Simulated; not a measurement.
# AlO (doublet): PBE, r2SCAN, PBE0, B3LYP, r2SCAN0, wB97M-V, B2PLYP, RPA-PBE over vertical spin and charge gaps, 6-31G

Aim: run AlO (doublet) with these functionals over vertical spin and charge gaps, and hold them against the top wave-function level at the same points.

Program: an electronic-structure code, Gaussian basis. Level of theory: 6-31G, all electrons in the functionals, frozen cores in the correlation of double hybrids and RPA. These are calculated values, not measurements.

Plan: PBE, r2SCAN, PBE0, B3LYP, r2SCAN0, wB97M-V, B2PLYP, RPA-PBE, at charge 0, doublet; charge 0, quartet; charge 1, singlet; charge 1, triplet (not every functional at every point).

18 further runs of the same task are left out: 5 for a known fault of the program, 5 that didn't finish, 8 set aside as unsound or not needed.

### 1 The geometry

The geometry is a PBE0/def2-TZVP stationary point (not a proven minimum).

2 atoms, charge 0, spin multiplicity 2.

Atoms are counted from 1 here; the program's logs count them from 0.

Bond lengths: Al1–O2 1.620 Å.

Geometry (Å):

| atom | x (Å) | y (Å) | z (Å) |
| --- | --- | --- | --- |
| Al1 | 0.0000 | 0.0000 | 0.0000 |
| O2 | 0.0000 | 0.0000 | 1.6200 |

No dispersion term is added; wB97M-V holds VV10 nonlocal correlation. B3LYP takes the VWN-RPA correlation.

The geometry shown and the zero of energy belong to the point charge 0, doublet. The yardstick, FCI, and other wave-function levels (R restricted, U unrestricted, valence and pair active spaces) come from earlier runs.

### 2 PBE, charge 0, doublet

The input, in.yaml:

```yaml
crystal:
  periodic: [false, false, false]
  atoms:
    - {symbol: Al, position_ang: [0.000000, 0.000000, 0.000000]}
    - {symbol: O, position_ang: [0.000000, 0.000000, 1.620001]}
basis:
  gaussian: {orbitals: 6-31G}
magnetization: {spin_polarized: true, initial_magnetization: 1}
hamiltonian: {xc: {name: PBE}}
output: {orbitals: {seedname: orbitals}}
```

Run with:

```sh
$ dft run in.yaml --threads 1 --pin off --events-out ev --progress --plain --max-ram 2393MiB
```

Log, shortened:

```text
Functional definition: PBE
  name "PBE"
  cite "Perdew, Burke & Ernzerhof, Phys. Rev. Lett. 77, 3865 (1996) doi:10.1103/PhysRevLett.77.3865"
  parent pbe
[...]
214 factors; integrals over basis functions are off by at most 1.3e-4 eV
[...]
mean field -8635.58194853 eV, -317.3517832009 hartree, gradient 6.4e-7 eV, S^2 0.753285; 3 other end points of the search recorded, 0 dependent functions left out
reference -8635.58197951 eV, -317.3517843393 hartree; 11, 10 occupied and 11, 12 virtual orbitals, 214 factors
Total energy: -8635.58197951 eV, -317.3517843393 hartree
```

Wall time 0.96 s (1 thread of Arm Neoverse V1, shared host).

From the report: ⟨S²⟩ of the determinant 0.753 (pure doublet: 0.75).

### 3 PBE, charge 0, quartet

in.yaml, as its differences from that of step 2:

```diff
@@ -7,3 +7,3 @@
   gaussian: {orbitals: 6-31G}
-magnetization: {spin_polarized: true, initial_magnetization: 1}
+magnetization: {spin_polarized: true, initial_magnetization: 3}
 hamiltonian: {xc: {name: PBE}}
```

Same command.

Log, shortened:

```text
Functional definition: PBE
  name "PBE"
  cite "Perdew, Burke & Ernzerhof, Phys. Rev. Lett. 77, 3865 (1996) doi:10.1103/PhysRevLett.77.3865"
  parent pbe
[...]
214 factors; integrals over basis functions are off by at most 1.3e-4 eV
[...]
mean field -8631.38178553 eV, -317.1974300577 hartree, gradient 5.5e-6 eV, S^2 3.750940; 9 other end points of the search recorded, 0 dependent functions left out
reference -8631.38181933 eV, -317.1974312997 hartree; 12, 9 occupied and 10, 13 virtual orbitals, 214 factors
Total energy: -8631.38181933 eV, -317.1974312997 hartree
```

Wall time 2.4 s (1 thread of Arm Neoverse V1, shared host).

From the report: ⟨S²⟩ of the determinant 3.751 (pure quartet: 3.75).

From charge 0, doublet: +405.3 kJ/mol.

### 4 PBE, charge 1, singlet

in.yaml, as its differences from that of step 3:

```diff
@@ -7,3 +7,4 @@
   gaussian: {orbitals: 6-31G}
-magnetization: {spin_polarized: true, initial_magnetization: 3}
+total_charge: 1
+magnetization: {spin_polarized: true, initial_magnetization: 0}
 hamiltonian: {xc: {name: PBE}}
```

The command is unchanged.

Log, shortened:

```text
Functional definition: PBE
  name "PBE"
  cite "Perdew, Burke & Ernzerhof, Phys. Rev. Lett. 77, 3865 (1996) doi:10.1103/PhysRevLett.77.3865"
  parent pbe
[...]
214 factors; integrals over basis functions are off by at most 1.3e-4 eV
[...]
mean field -8625.42144394 eV, -316.9783915442 hartree, gradient 5.9e-6 eV, S^2 0.365411; 18 other end points of the search recorded, 0 dependent functions left out
reference -8625.42148149 eV, -316.9783929239 hartree; 10, 10 occupied and 12, 12 virtual orbitals, 214 factors
Total energy: -8625.42148149 eV, -316.9783929239 hartree
```

Run time: 3 s. Hardware: 1 thread of Arm Neoverse V1, shared host.

From the report: ⟨S²⟩ of the determinant 0.365 (pure singlet: 0.00).

From charge 0, doublet: +980.3 kJ/mol.

### 5 PBE, charge 1, triplet

in.yaml, as its differences from that of step 4:

```diff
@@ -8,3 +8,3 @@
 total_charge: 1
-magnetization: {spin_polarized: true, initial_magnetization: 0}
+magnetization: {spin_polarized: true, initial_magnetization: 2}
 hamiltonian: {xc: {name: PBE}}
```

The command is unchanged.

Log, shortened:

```text
Functional definition: PBE
  name "PBE"
  cite "Perdew, Burke & Ernzerhof, Phys. Rev. Lett. 77, 3865 (1996) doi:10.1103/PhysRevLett.77.3865"
  parent pbe
[...]
214 factors; integrals over basis functions are off by at most 1.3e-4 eV
[...]
mean field -8625.09630515 eV, -316.9664429139 hartree, gradient 1.2e-5 eV, S^2 2.001908; 2 other end points of the search recorded, 0 dependent functions left out
reference -8625.09634246 eV, -316.9664442853 hartree; 11, 9 occupied and 11, 13 virtual orbitals, 214 factors
Total energy: -8625.09634246 eV, -316.9664442853 hartree
```

Wall time 0.72 s (1 thread of Arm Neoverse V1, shared host).

From the report: ⟨S²⟩ of the determinant 2.002 (pure triplet: 2.00).

From charge 0, doublet: +1011.7 kJ/mol.

### 6 r2SCAN, charge 0, doublet

The input, in.yaml:

```yaml
crystal:
  periodic: [false, false, false]
  atoms:
    - {symbol: Al, position_ang: [0.000000, 0.000000, 0.000000]}
    - {symbol: O, position_ang: [0.000000, 0.000000, 1.620001]}
basis:
  gaussian: {orbitals: 6-31G}
magnetization: {spin_polarized: true, initial_magnetization: 1}
hamiltonian: {xc: {name: r2SCAN}}
```

Same command.

Log, shortened:

```text
Functional definition: r2SCAN
  name "r2SCAN"
  cite "Furness, Kaplan, Ning, Perdew & Sun, J. Phys. Chem. Lett. 11, 8208 (2020) doi:10.1021/acs.jpclett.0c02405"
  cite "Furness, Kaplan, Ning, Perdew & Sun, J. Phys. Chem. Lett. 11, 9248 (2020) doi:10.1021/acs.jpclett.0c03077"
  parent r2scan
[...]
214 factors; integrals over basis functions are off by at most 1.3e-4 eV
[...]
mean field -8639.48921253 eV, -317.4953725045 hartree, gradient 1.8e-5 eV, S^2 0.757297; 4 other end points of the search recorded, 0 dependent functions left out
reference -8639.48922686 eV, -317.4953730311 hartree; 11, 10 occupied and 11, 12 virtual orbitals, 214 factors
Total energy: -8639.48922686 eV, -317.4953730311 hartree
```

Run time: 2.4 s. Hardware: 1 thread of Arm Neoverse V1, shared host.

From the report: ⟨S²⟩ of the determinant 0.757 (pure doublet: 0.75).

### 7 r2SCAN, charge 0, quartet

in.yaml, as its differences from that of step 6:

```diff
@@ -7,3 +7,4 @@
   gaussian: {orbitals: 6-31G}
-magnetization: {spin_polarized: true, initial_magnetization: 1}
+magnetization: {spin_polarized: true, initial_magnetization: 3}
 hamiltonian: {xc: {name: r2SCAN}}
+output: {forces: true}
```

Launched as before.

Log, shortened:

```text
Functional definition: r2SCAN
  name "r2SCAN"
  cite "Furness, Kaplan, Ning, Perdew & Sun, J. Phys. Chem. Lett. 11, 8208 (2020) doi:10.1021/acs.jpclett.0c02405"
  cite "Furness, Kaplan, Ning, Perdew & Sun, J. Phys. Chem. Lett. 11, 9248 (2020) doi:10.1021/acs.jpclett.0c03077"
  parent r2scan
[...]
214 factors; integrals over basis functions are off by at most 1.3e-4 eV
[...]
mean field -8635.64544763 eV, -317.3541167497 hartree, gradient 1.4e-5 eV, S^2 3.752002; 9 other end points of the search recorded, 0 dependent functions left out
[...]
reference -8635.64546250 eV, -317.3541172963 hartree; 12, 9 occupied and 10, 13 virtual orbitals, 214 factors
Total energy: -8635.64546250 eV, -317.3541172963 hartree
Atom 0 at     0.000000     0.000000     0.000000 Å, force    -0.000000     0.000000    -7.755471 eV/Å
Atom 1 at     0.000000     0.000000     1.620001 Å, force     0.000000    -0.000000     7.755471 eV/Å
Dipole moment:    -0.000000    -0.000000    -0.414289 e Å
```

Wall time 7.5 s (1 thread of Arm Neoverse V1, shared host).

From the report: ⟨S²⟩ of the determinant 3.752 (pure quartet: 3.75).

From charge 0, doublet: +370.9 kJ/mol.

### 8 r2SCAN, charge 1, singlet

in.yaml, as its differences from that of step 7:

```diff
@@ -7,3 +7,4 @@
   gaussian: {orbitals: 6-31G}
-magnetization: {spin_polarized: true, initial_magnetization: 3}
+total_charge: 1
+magnetization: {spin_polarized: true, initial_magnetization: 0}
 hamiltonian: {xc: {name: r2SCAN}}
```

Launched as before.

Log, shortened:

```text
Functional definition: r2SCAN
  name "r2SCAN"
  cite "Furness, Kaplan, Ning, Perdew & Sun, J. Phys. Chem. Lett. 11, 8208 (2020) doi:10.1021/acs.jpclett.0c02405"
  cite "Furness, Kaplan, Ning, Perdew & Sun, J. Phys. Chem. Lett. 11, 9248 (2020) doi:10.1021/acs.jpclett.0c03077"
  parent r2scan
[...]
214 factors; integrals over basis functions are off by at most 1.3e-4 eV
[...]
mean field -8629.26097728 eV, -317.1194917920 hartree, gradient 5.7e-6 eV, S^2 0.640517; 21 other end points of the search recorded, 0 dependent functions left out
[...]
reference -8629.26099332 eV, -317.1194923814 hartree; 10, 10 occupied and 12, 12 virtual orbitals, 214 factors
Total energy: -8629.26099332 eV, -317.1194923814 hartree
Atom 0 at     0.000000     0.000000     0.000000 Å, force    -0.000001     0.000000    -3.602226 eV/Å
Atom 1 at     0.000000     0.000000     1.620001 Å, force     0.000001    -0.000000     3.602226 eV/Å
Dipole moment:    -0.131922     0.008642    -1.231425 e Å
```

Run time: 12 s. Hardware: 1 thread of Arm Neoverse V1, shared host.

From the report: ⟨S²⟩ of the determinant 0.641 (pure singlet: 0.00). The determinant is far from a pure spin state, so its energy mixes those of several spin states (harmless only where they are near-degenerate, as at dissociation).

From charge 0, doublet: +986.9 kJ/mol.

### 9 r2SCAN, charge 1, triplet

in.yaml, as its differences from that of step 8:

```diff
@@ -8,3 +8,3 @@
 total_charge: 1
-magnetization: {spin_polarized: true, initial_magnetization: 0}
+magnetization: {spin_polarized: true, initial_magnetization: 2}
 hamiltonian: {xc: {name: r2SCAN}}
```

The command is unchanged.

Log, shortened:

```text
Functional definition: r2SCAN
  name "r2SCAN"
  cite "Furness, Kaplan, Ning, Perdew & Sun, J. Phys. Chem. Lett. 11, 8208 (2020) doi:10.1021/acs.jpclett.0c02405"
  cite "Furness, Kaplan, Ning, Perdew & Sun, J. Phys. Chem. Lett. 11, 9248 (2020) doi:10.1021/acs.jpclett.0c03077"
  parent r2scan
[...]
214 factors; integrals over basis functions are off by at most 1.3e-4 eV
[...]
mean field -8629.26027118 eV, -317.1194658431 hartree, gradient 2.2e-5 eV, S^2 2.003583; 2 other end points of the search recorded, 0 dependent functions left out
[...]
reference -8629.26028742 eV, -317.1194664398 hartree; 11, 9 occupied and 11, 13 virtual orbitals, 214 factors
Total energy: -8629.26028742 eV, -317.1194664398 hartree
Atom 0 at     0.000000     0.000000     0.000000 Å, force    -0.000000     0.000000    -6.754088 eV/Å
Atom 1 at     0.000000     0.000000     1.620001 Å, force     0.000000    -0.000000     6.754088 eV/Å
Dipole moment:    -0.000000    -0.000000    -0.942353 e Å
```

Run time: 2 s. Hardware: 1 thread of Arm Neoverse V1, shared host.

From the report: ⟨S²⟩ of the determinant 2.004 (pure triplet: 2.00).

From charge 0, doublet: +986.9 kJ/mol.

### 10 PBE0, charge 0, doublet

The input, in.yaml:

```yaml
crystal:
  periodic: [false, false, false]
  atoms:
    - {symbol: Al, position_ang: [0.000000, 0.000000, 0.000000]}
    - {symbol: O, position_ang: [0.000000, 0.000000, 1.620001]}
basis:
  gaussian: {orbitals: 6-31G}
magnetization: {spin_polarized: true, initial_magnetization: 1}
hamiltonian: {xc: {name: PBE0}}
output: {orbitals: {seedname: orbitals}}
```

Launched as before.

Log, shortened:

```text
Functional definition: PBE0
  name "PBE0"
  cite "Adamo & Barone, J. Chem. Phys. 110, 6158 (1999) doi:10.1063/1.478522"
  cite "Perdew, Burke & Ernzerhof, Phys. Rev. Lett. 77, 3865 (1996) doi:10.1103/PhysRevLett.77.3865"
  parent pbe
[...]
214 factors; integrals over basis functions are off by at most 1.3e-4 eV
[...]
mean field -8635.74409112 eV, -317.3577418310 hartree, gradient 4.5e-5 eV, S^2 0.758708; 1 other end points of the search recorded, 0 dependent functions left out
reference -8635.74411444 eV, -317.3577426882 hartree; 11, 10 occupied and 11, 12 virtual orbitals, 214 factors
Total energy: -8635.74411444 eV, -317.3577426882 hartree
```

Wall time 0.72 s (1 thread of Arm Neoverse V1, shared host).

From the report: ⟨S²⟩ of the determinant 0.759 (pure doublet: 0.75).

The fields below are evaluated on a grid from the run's orbitals.

Frontier orbitals at PBE0/6-31G (alpha spin), with the share of their density that lies nearest to each atom:

| orbital | energy (eV) | lies on |
| --- | --- | --- |
| HOMO | -7.81 | Al1 76 %; O2 24 % |
| LUMO | -1.21 | Al1 77 %; O2 23 % |

ELF in a plane through or near 2 of the atoms.

Ten even steps from '0' (0.00) to '9' (0.97):
```
0000000000000000000000000000
0000011232210000000000000000
0000245666532100000000000000
0003678888754211111000000000
0014788988754322222110000000
0137899998765444454421000000
0358999964223456777642100000
1579999710000268888763200000
1689999313763068778864200000
2689998137787065236874200000
2689998137677065146874200000
1689999314763068878864200000
1579999721111268888763200000
0358999965333456776642100000
0137999998765444454421000000
0014789988764322222110000000
0003578888754211111100000000
0000245666532100000000000000
0000011222210000000000000000
0000000000000000000000000000
```
The map spans 6.8 Å across and 5.2 Å up, centred on the molecule. Atoms in the plane (x, y in Å): Al1 (-0.8, 0.0), O2 (0.8, 0.0).

On the surface of density 0.002 e/bohr³ the electrostatic potential runs from -2.17 V near O2 to 1.84 V near Al1.

The spin density lies nearest to Al1 60 %; O2 40 %.

### 11 PBE0, charge 0, quartet

The input, in.yaml:

```yaml
crystal:
  periodic: [false, false, false]
  atoms:
    - {symbol: Al, position_ang: [0.000000, 0.000000, 0.000000]}
    - {symbol: O, position_ang: [0.000000, 0.000000, 1.620001]}
basis:
  gaussian: {orbitals: 6-31G}
magnetization: {spin_polarized: true, initial_magnetization: 3}
hamiltonian: {xc: {name: PBE0}}
output: {forces: true, orbitals: {seedname: orbitals}}
```

Same command.

Log, shortened:

```text
Functional definition: PBE0
  name "PBE0"
  cite "Adamo & Barone, J. Chem. Phys. 110, 6158 (1999) doi:10.1063/1.478522"
  cite "Perdew, Burke & Ernzerhof, Phys. Rev. Lett. 77, 3865 (1996) doi:10.1103/PhysRevLett.77.3865"
  parent pbe
[...]
214 factors; integrals over basis functions are off by at most 1.3e-4 eV
[...]
mean field -8632.05381116 eV, -317.2221265438 hartree, gradient 2.0e-6 eV, S^2 3.751530; 2 other end points of the search recorded, 0 dependent functions left out
[...]
reference -8632.05383677 eV, -317.2221274849 hartree; 12, 9 occupied and 10, 13 virtual orbitals, 214 factors
Total energy: -8632.05383677 eV, -317.2221274849 hartree
Atom 0 at     0.000000     0.000000     0.000000 Å, force    -0.000000     0.000000    -7.696584 eV/Å
Atom 1 at     0.000000     0.000000     1.620001 Å, force     0.000000    -0.000000     7.696584 eV/Å
Dipole moment:    -0.000000    -0.000000    -0.432186 e Å
```

Wall time 0.9 s (1 thread of Arm Neoverse V1, shared host).

From the report: ⟨S²⟩ of the determinant 3.752 (pure quartet: 3.75).

From charge 0, doublet: +356.1 kJ/mol.

The fields below are evaluated on a grid from the run's orbitals.

Frontier orbitals at PBE0/6-31G (alpha spin), with the share of their density that lies nearest to each atom:

| orbital | energy (eV) | lies on |
| --- | --- | --- |
| HOMO | -4.06 | Al1 85 %; O2 15 % |
| LUMO | -1.93 | Al1 82 %; O2 18 % |

ELF in a plane through or near 2 of the atoms.

Ten even steps from ' ' (0.00) to '@' (0.98):
```
        ..--==**##%%%%%%##**==::..                      
      ..==**##%%@@@@@@@@%%##==..                        
      --**%%%%@@@@@@@@@@@@**::                          
    ..==##@@@@@@@@@@@@@@%%++..                          
  ..::++##@@@@@@@@@@@@@@%%==..                          
  ..::++##@@@@@@@@@@@@%%##--..      ......              
  ..::++##@@@@@@%%**======--..::::--------::..          
  ..::==##%%%%**::..      ..--++****####**==--..        
    ..==**##**::..--##**--  **##****%%%%##++==::        
    ..==****++..--####%%##  ##**----##@@%%**++::        
    ..==****++..--##**####  ##**::==##@@%%**++::        
    ..==**##**::..==##**--  **##**++%%%%##++==::        
  ..::==##%%%%**::..........==++++******++==--..        
  ..::++##@@@@@@##**++====--..::::--------::..          
  ..::++##@@@@@@@@@@@@%%##--..      ......              
  ..::++##@@@@@@@@@@@@@@%%==..                          
    ..==##@@@@@@@@@@@@@@%%++..                          
      --**%%@@@@@@@@@@@@@@**::                          
      ..==**##%%@@@@@@@@%%##==..                        
        ..--==**##%%%%%%##**==::..                      
```
The map spans 6.8 Å across and 5.2 Å up, centred on the molecule. Atoms in the plane (x, y in Å): Al1 (-0.8, 0.0), O2 (0.8, 0.0).

log10 of the density (e/Å³) in the same plane.

Values, 10 rows by 14 columns:
```
-3.4 -3.1 -2.6 -2.4 -2.2 -2.1 -2.1 -2.3 -2.6 -3.0 -3.4 -3.8 -4.0 -4.0
-3.1 -2.7 -2.2 -1.8 -1.6 -1.5 -1.6 -1.9 -2.2 -2.6 -3.0 -3.4 -4.0 -4.0
-2.9 -2.4 -1.8 -1.5 -1.1 -1.1 -1.1 -1.5 -1.7 -1.9 -2.2 -2.8 -3.8 -4.0
-2.7 -2.2 -1.5 -1.1 -0.7 -0.6 -0.7 -0.8 -0.7 -0.8 -1.2 -1.8 -3.0 -4.0
-2.7 -2.1 -1.3 -0.9  0.0  1.0  0.4  0.0  0.5  0.4 -0.4 -1.2 -2.5 -3.7
-2.7 -2.0 -1.3 -0.9  0.5  1.7  1.0  0.2  0.9  0.7 -0.2 -1.1 -2.4 -3.6
-2.7 -2.1 -1.4 -1.0 -0.5 -0.2 -0.4 -0.4  0.0 -0.1 -0.7 -1.5 -2.7 -3.9
-2.8 -2.3 -1.7 -1.3 -0.9 -0.8 -0.9 -1.2 -1.2 -1.3 -1.7 -2.3 -3.4 -4.0
-3.0 -2.5 -1.9 -1.6 -1.3 -1.2 -1.3 -1.6 -1.9 -2.2 -2.5 -3.1 -3.9 -4.0
-3.3 -2.8 -2.4 -2.1 -1.9 -1.8 -1.8 -2.1 -2.4 -2.8 -3.2 -3.6 -4.0 -4.0
```
The map spans 6.8 Å across and 5.2 Å up, centred on the molecule. Atoms in the plane (x, y in Å): Al1 (-0.8, 0.0), O2 (0.8, 0.0).

On the surface of density 0.002 e/bohr³ the electrostatic potential runs from -1.42 V near O2 to 2.58 V near Al1.

The spin density lies nearest to Al1 58 %; O2 42 %.

### 12 PBE0, charge 1, singlet

in.yaml, as its differences from that of step 11:

```diff
@@ -7,3 +7,4 @@
   gaussian: {orbitals: 6-31G}
-magnetization: {spin_polarized: true, initial_magnetization: 3}
+total_charge: 1
+magnetization: {spin_polarized: true, initial_magnetization: 0}
 hamiltonian: {xc: {name: PBE0}}
```

The command is unchanged.

Log, shortened:

```text
Functional definition: PBE0
  name "PBE0"
  cite "Adamo & Barone, J. Chem. Phys. 110, 6158 (1999) doi:10.1063/1.478522"
  cite "Perdew, Burke & Ernzerhof, Phys. Rev. Lett. 77, 3865 (1996) doi:10.1103/PhysRevLett.77.3865"
  parent pbe
[...]
214 factors; integrals over basis functions are off by at most 1.3e-4 eV
[...]
mean field -8625.56096694 eV, -316.9835189199 hartree, gradient 4.7e-6 eV, S^2 0.813066; 7 other end points of the search recorded, 0 dependent functions left out
[...]
reference -8625.56099566 eV, -316.9835199753 hartree; 10, 10 occupied and 12, 12 virtual orbitals, 214 factors
Total energy: -8625.56099566 eV, -316.9835199753 hartree
Atom 0 at     0.000000     0.000000     0.000000 Å, force     0.000000    -0.000000    -4.845181 eV/Å
Atom 1 at     0.000000     0.000000     1.620001 Å, force    -0.000000     0.000000     4.845181 eV/Å
Dipole moment:     0.067480    -0.145742    -1.131720 e Å
```

It took 2.6 s on 1 thread of Arm Neoverse V1, shared host.

From the report: ⟨S²⟩ of the determinant 0.813 (pure singlet: 0.00). The determinant is far from a pure spin state, so its energy mixes those of several spin states (harmless only where they are near-degenerate, as at dissociation).

From charge 0, doublet: +982.5 kJ/mol.

### 13 PBE0, charge 1, triplet

in.yaml, as its differences from that of step 12:

```diff
@@ -8,3 +8,3 @@
 total_charge: 1
-magnetization: {spin_polarized: true, initial_magnetization: 0}
+magnetization: {spin_polarized: true, initial_magnetization: 2}
 hamiltonian: {xc: {name: PBE0}}
```

Same command.

Log, shortened:

```text
Functional definition: PBE0
  name "PBE0"
  cite "Adamo & Barone, J. Chem. Phys. 110, 6158 (1999) doi:10.1063/1.478522"
  cite "Perdew, Burke & Ernzerhof, Phys. Rev. Lett. 77, 3865 (1996) doi:10.1103/PhysRevLett.77.3865"
  parent pbe
[...]
214 factors; integrals over basis functions are off by at most 1.3e-4 eV
[...]
mean field -8625.67243587 eV, -316.9876153276 hartree, gradient 8.2e-6 eV, S^2 2.004043; 1 other end points of the search recorded, 0 dependent functions left out
[...]
reference -8625.67246406 eV, -316.9876163633 hartree; 11, 9 occupied and 11, 13 virtual orbitals, 214 factors
Total energy: -8625.67246406 eV, -316.9876163633 hartree
Atom 0 at     0.000000     0.000000     0.000000 Å, force    -0.000000     0.000000    -6.782332 eV/Å
Atom 1 at     0.000000     0.000000     1.620001 Å, force     0.000000    -0.000000     6.782332 eV/Å
Dipole moment:    -0.000000    -0.000000    -0.951054 e Å
```

Run time: 0.78 s. Hardware: 1 thread of Arm Neoverse V1, shared host.

From the report: ⟨S²⟩ of the determinant 2.004 (pure triplet: 2.00).

From charge 0, doublet: +971.8 kJ/mol.

[end of part 1 of 3]
